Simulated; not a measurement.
# B₂H₂ (triplet): one geometry, many settings at distance B1–B2 = 3.449 Å

Aim: run B₂H₂ (triplet) at one geometry under a spread of methods and options, and see what each costs and gives.

Method: the settings change from run to run; program: unnamed code, Gaussian basis.

11 further runs of the same task are left out: 10 that didn't finish, 1 set aside as unsound or not needed.

**1. What is computed**

The geometry derives from a PBE0/def2-TZVP stationary point (not a proven minimum). One bond is set to the value named and the two fragments are kept rigid.

4 atoms, charge 0, spin multiplicity 3.

Atoms are counted from 1 here; the program's logs count them from 0.

Bond lengths: B1–H3 1.197 Å, B1–H4 1.197 Å. Angles: H3–B1–H4 122.2°.

**2. NEVPT2(2,6)/6-31G**

Contents of in.yaml:

```yaml
crystal:
  periodic: [false, false, false]
  atoms:
    - {symbol: B, position_ang: [0.000000, 0.000000, 1.528108]}
    - {symbol: B, position_ang: [0.000000, 0.000000, -1.920892]}
    - {symbol: H, position_ang: [0.000000, 1.047868, 2.106470]}
    - {symbol: H, position_ang: [0.000000, -1.047868, 2.106470]}
basis:
  gaussian: {orbitals: 6-31G}
magnetization: {spin_polarized: false, initial_magnetization: 2}
correlation: {method: sc_nevpt2, electrons: outside_noble_gas, active_space: {window: {electrons: 2, orbitals: 6}, states: [{multiplicity: 3, weights: [0.5, 1]}]}}
```

Started as:

```sh
$ dft run in.yaml --threads 1 --pin off --events-out ev --progress --plain --max-ram 2393MiB
```

Log:

```text
Functional definition: HF
  name "HF"
  cite "Fock, Z. Phys. 61, 126 (1930) doi:10.1007/BF01340294"
  parent pbe
  exchange = exact_x
  correlation = 0
496 factors; integrals over basis functions are off by at most 1.0e-7 eV
mean field evaluation 1: about -1362.6186 eV, gradient 1.3e1 eV
mean field evaluation 2: about -1362.6174 eV, gradient 1.3e1 eV
mean field evaluation 4: about -1366.7112 eV, gradient 8.1e0 eV
mean field evaluation 8: about -1367.6100 eV, gradient 4.4e-1 eV
mean field evaluation 16: about -1367.6117 eV, gradient 1.4e-2 eV
mean field evaluation 32: about -1367.6103 eV, gradient 1.7e-4 eV
mean field evaluation 64: about -1367.6226 eV, gradient 1.7e-2 eV
mean field evaluation 96: about -1367.6261 eV, gradient 6.7e-2 eV
mean field evaluation 128: about -1362.6186 eV, gradient 1.3e1 eV
mean field evaluation 160: about -1367.6238 eV, gradient 3.2e-6 eV
mean field -1367.62375426 eV, -50.2592459603 hartree, gradient 3.2e-6 eV, S^2 2.000000; 15 other end points of the search recorded, 0 dependent functions left out
reference -1367.62375426 eV, -50.2592459603 hartree; 7, 5 occupied and 15, 17 virtual orbitals, 496 factors
state -1367.63585855 eV, -50.2596907849 hartree
state -1367.61682427 eV, -50.2589912880 hartree
state -1367.63585855 eV, -50.2596907849 hartree; corrected -1369.23353054 eV, -50.3184041474 hartree
state -1367.61682427 eV, -50.2589912880 hartree; corrected -1369.23559037 eV, -50.3184798450 hartree
Total energy: -1369.23490376 eV, -50.3184546124 hartree
```

It took 1.4 s on 1 thread of Arm Neoverse V1, shared host.

From the report: 8 determinants; active occupations (of the averaged states) 1.00, 0.67, 0.33, 0.00, 0.00, 0.00.

**3. NEVPT2(2,4)/STO-3G**

Contents of in.yaml:

```yaml
crystal:
  periodic: [false, false, false]
  atoms:
    - {symbol: B, position_ang: [0.000000, 0.000000, 1.528108]}
    - {symbol: B, position_ang: [0.000000, 0.000000, -1.920892]}
    - {symbol: H, position_ang: [0.000000, 1.047868, 2.106470]}
    - {symbol: H, position_ang: [0.000000, -1.047868, 2.106470]}
basis:
  gaussian: {orbitals: STO-3G}
magnetization: {spin_polarized: false, initial_magnetization: 2}
correlation: {method: sc_nevpt2, electrons: valence, active_space: {window: {electrons: 2, orbitals: 4}}}
```

Launched as before.

Log, shortened:

```text
Functional definition: HF
  name "HF"
  cite "Fock, Z. Phys. 61, 126 (1930) doi:10.1007/BF01340294"
  parent pbe
[...]
146 factors; integrals over basis functions are off by at most 2.6e-5 eV
[...]
mean field -1348.54846937 eV, -49.5582421704 hartree, gradient 4.2e-7 eV, S^2 2.000000; 14 other end points of the search recorded, 0 dependent functions left out
reference -1348.54846937 eV, -49.5582421704 hartree; 7, 5 occupied and 5, 7 virtual orbitals, 146 factors
state -1348.54920498 eV, -49.5582692036 hartree
state -1348.54920498 eV, -49.5582692036 hartree; corrected -1349.64461415 eV, -49.5985247480 hartree
Total energy: -1349.64461415 eV, -49.5985247480 hartree
```

It took 0.39 s on 1 thread of Arm Neoverse V1, shared host.

From the report: 8 determinants; active occupations 1.00, 1.00, 0.00, 0.00.

**4. CCSD(T) on ROHF/6-31G**

in.yaml, as its differences from that of step 3:

```diff
@@ -8,4 +8,6 @@
 basis:
-  gaussian: {orbitals: STO-3G}
+  gaussian: {orbitals: 6-31G}
 magnetization: {spin_polarized: false, initial_magnetization: 2}
-correlation: {method: sc_nevpt2, electrons: valence, active_space: {window: {electrons: 2, orbitals: 4}}}
+correlation: {method: ccsd_t, electrons: all}
+accuracy: high
+output: {forces: true}
```

The command is unchanged.

Log, shortened:

```text
Functional definition: HF
  name "HF"
  cite "Fock, Z. Phys. 61, 126 (1930) doi:10.1007/BF01340294"
  parent pbe
[...]
522 factors; integrals over basis functions are off by at most 2.8e-9 eV
[...]
mean field -1367.62375426 eV, -50.2592459602 hartree, gradient 1.5e-8 eV, S^2 2.000000; 16 other end points of the search recorded, 0 dependent functions left out
[...]
determinant -1367.62375426 eV, -50.2592459602 hartree, with singles and doubles -1370.31525819 eV, -50.3581569055 hartree
determinant -1367.61025933 eV, -50.2587500310 hartree, with singles and doubles -1370.29722600 eV, -50.3574942346 hartree
determinant -1367.33185068 eV, -50.2485187017 hartree, with singles and doubles -1370.00661897 eV, -50.3468146232 hartree
determinant -1366.16330176 eV, -50.2055753211 hartree, with singles and doubles -1369.13771373 eV, -50.3148829446 hartree
[...]
determinant -1367.33185068 eV, -50.2485187017 hartree, with singles and doubles -1370.00717881 eV, -50.3468351971 hartree
reference -1367.62375426 eV, -50.2592459602 hartree; 7, 5 occupied and 15, 17 virtual orbitals, 522 factors
second order -1.77476676 eV of doubles, -0.01017987 eV of singles
cycle   1  -2.69257730 eV  change   -8.5e-6 eV  update   5.2e-6
[...]
cycle  20  -2.69258159 eV  change   7.3e-10 eV  update  7.4e-10
perturbative correction -0.03116734 eV, -0.0011453787 hartree
[...]
Total energy: -1370.34750319 eV, -50.3593418874 hartree
Atom 0 at     0.000000     0.000000     1.528108 Å, force     0.000000    -0.000000     0.113904 eV/Å
Atom 1 at     0.000000     0.000000    -1.920892 Å, force    -0.000000     0.000000     0.165162 eV/Å
Atom 2 at     0.000000     1.047868     2.106470 Å, force    -0.000000     0.313689    -0.139533 eV/Å
Atom 3 at     0.000000    -1.047868     2.106470 Å, force    -0.000000    -0.313689    -0.139533 eV/Å
Dipole moment:    -0.000000     0.000000     0.122062 e Å
```

Run time: 3.3 s. Hardware: 1 thread of Arm Neoverse V1, shared host.

From the report: correlation -2.7237 eV; T1 0.011; largest double amplitude 0.15.

**5. MRCISD+Q(relaxed)(8,7)/6-31G**

in.yaml, as its differences from that of step 4:

```diff
@@ -10,4 +10,3 @@
 magnetization: {spin_polarized: false, initial_magnetization: 2}
-correlation: {method: ccsd_t, electrons: all}
+correlation: {method: fic_mrcisd_q_relaxed, electrons: outside_noble_gas, active_space: {window: {electrons: 8, orbitals: 7}}}
 accuracy: high
-output: {forces: true}
```

Launched as before.

Log, shortened:

```text
Functional definition: HF
  name "HF"
  cite "Fock, Z. Phys. 61, 126 (1930) doi:10.1007/BF01340294"
  parent pbe
[...]
522 factors; integrals over basis functions are off by at most 2.8e-9 eV
[...]
mean field -1367.62375426 eV, -50.2592459602 hartree, gradient 1.5e-8 eV, S^2 2.000000; 15 other end points of the search recorded, 0 dependent functions left out
reference -1367.62375426 eV, -50.2592459602 hartree; 7, 5 occupied and 15, 17 virtual orbitals, 522 factors
state -1368.55676371 eV, -50.2935334252 hartree
contracted CI cycle   1: correlation 0.00000000 eV, 0.0000000000 hartree, residual 9.01e0 eV
contracted CI cycle   2: correlation -1.61935839 eV, -0.0595103231 hartree, residual 1.43e0 eV
contracted CI cycle   3: correlation -1.66836514 eV, -0.0613112879 hartree, residual 5.63e-1 eV
contracted CI cycle   4: correlation -1.67679403 eV, -0.0616210441 hartree, residual 2.01e-1 eV
[...]
contracted CI cycle  15: correlation -1.92261851 eV, -0.0706549272 hartree, residual 7.20e-5 eV
contracted CI cycle  16: correlation -1.92261851 eV, -0.0706549272 hartree, residual 3.08e-5 eV
contracted CI cycle  17: correlation -1.92261851 eV, -0.0706549272 hartree, residual 1.38e-5 eV
contracted CI cycle  18: correlation -1.92261851 eV, -0.0706549272 hartree, residual 5.35e-6 eV
contracted CI cycle  19: correlation -1.92261851 eV, -0.0706549272 hartree, residual 2.06e-6 eV
state -1368.28003199 eV, -50.2833637221 hartree; corrected -1370.31604101 eV, -50.3581856734 hartree
state -1368.28003199 eV, -50.2833637221 hartree; corrected -1370.31604101 eV, -50.3581856734 hartree
the orbitals are reached from a further start. From the first start the search ends at -1368.55596019 eV, -50.2935038965 hartree
WARN: the results are in doubt because another end's mean lies 0.277 eV lower, and its corrected mean 0.010 eV higher
Total energy: -1370.31604101 eV, -50.3581856734 hartree
In doubt: another end's mean lies 0.277 eV lower, and its corrected mean 0.010 eV higher
```

Run time: 8 s. Hardware: 1 thread of Arm Neoverse V1, shared host.

From the report: 304 determinants; active occupations 2.00, 1.99, 1.93, 1.00, 1.00, 0.07, 0.01. The program marks this result as in doubt; its last lines say why.

**6. CCSD(T)/6-31G**

Contents of in.yaml:

```yaml
crystal:
  periodic: [false, false, false]
  atoms:
    - {symbol: B, position_ang: [0.000000, 0.000000, 1.528108]}
    - {symbol: B, position_ang: [0.000000, 0.000000, -1.920892]}
    - {symbol: H, position_ang: [0.000000, 1.047868, 2.106470]}
    - {symbol: H, position_ang: [0.000000, -1.047868, 2.106470]}
basis:
  gaussian: {orbitals: 6-31G}
magnetization: {spin_polarized: true, initial_magnetization: 2}
hamiltonian: {xc: {name: r2SCAN}}
correlation: {method: ccsd_t, electrons: valence, diis_vectors: 2}
scf: {lower_state_search: full}
output: {forces: true}
```

Launched as before.

Log, shortened:

```text
Functional definition: r2SCAN
  name "r2SCAN"
  cite "Furness, Kaplan, Ning, Perdew & Sun, J. Phys. Chem. Lett. 11, 8208 (2020) doi:10.1021/acs.jpclett.0c02405"
  cite "Furness, Kaplan, Ning, Perdew & Sun, J. Phys. Chem. Lett. 11, 9248 (2020) doi:10.1021/acs.jpclett.0c03077"
  parent r2scan
[...]
316 factors; integrals over basis functions are off by at most 2.7e-4 eV
[...]
mean field -1375.04934801 eV, -50.5321314974 hartree, gradient 3.1e-8 eV, S^2 2.010688; 18 other end points of the search recorded, 0 dependent functions left out
2 core orbitals not correlated: weight in the atoms' cores, before any rotation towards them, 1.000 or more for the frozen orbitals, at most 0.000 for the correlated occupied ones
reference -1367.21124012 eV, -50.2440863454 hartree; 5, 3 occupied and 15, 17 virtual orbitals, 316 factors
second order -1.85090497 eV of doubles, -0.23000277 eV of singles
cycle   1  -2.60907439 eV  change   -5.2e-1 eV  update   7.8e-2
[...]
cycle  49  -3.01818762 eV  change  -8.1e-10 eV  update   1.9e-8
perturbative correction -0.03523515 eV, -0.0012948677 hartree
[...]
Total energy: -1370.26466289 eV, -50.3562975623 hartree
Atom 0 at     0.000000     0.000000     1.528108 Å, force     0.000000    -0.000000     0.108870 eV/Å
Atom 1 at     0.000000     0.000000    -1.920892 Å, force     0.000000     0.000000     0.159836 eV/Å
Atom 2 at     0.000000     1.047868     2.106470 Å, force    -0.000000     0.319189    -0.134353 eV/Å
Atom 3 at     0.000000    -1.047868     2.106470 Å, force     0.000000    -0.319189    -0.134353 eV/Å
Dipole moment:     0.000000    -0.000000     0.124233 e Å
```

Run time: 16 s. Hardware: 1 thread of Arm Neoverse V1, shared host.

From the report: ⟨S²⟩ of the determinant 2.011 (pure triplet: 2.00); correlation -3.0534 eV; T1 0.054; largest double amplitude 0.15. The orbitals are Kohn-Sham ones, so correlation energy and T1 don't compare with those on Hartree-Fock orbitals.

**7. The runs in one table**

Where basis and cores are those of an earlier FCI/6-31G run (-1370.3053 eV), and the state is the same kind, the miss against it is given. † marks a result that the program doubts.

| level | correlated | functions | energy (eV) | from FCI (meV) | time |
| --- | --- | --- | --- | --- | --- |
| NEVPT2(2,6)/6-31G (mean of several states) | outside noble gas | 22 | -1369.2349 |  | 1.4 s |
| NEVPT2(2,4)/STO-3G | valence | 12 | -1349.6446 |  | 0.39 s |
| CCSD(T) on ROHF/6-31G | all | 22 | -1370.3475 |  | 3.3 s |
| MRCISD+Q(relaxed)(8,7)/6-31G † | outside noble gas | 22 | -1370.3160 | -10.7 | 8 s |
| CCSD(T)/6-31G (on r2SCAN orbitals) | valence | 22 | -1370.2647 | 40.6 | 16 s |

**8. Summary of results**

| quantity | value |
| --- | --- |
| runs | 5 |
| quickest | NEVPT2(2,4)/STO-3G, 0.39 s |
| slowest | CCSD(T)/6-31G (on r2SCAN orbitals), 16 s |

In words: Total energies in different bases, with other cores or another treatment of relativity can't be set against each other. CCSD(T)/6-31G (on r2SCAN orbitals) took 40 times as long as NEVPT2(2,4)/STO-3G; the jobs differ in more than the method. Among the correlated runs with a miss given, it spans -11 to +41 meV. Cores frozen from Kohn-Sham orbitals shift the total energy.
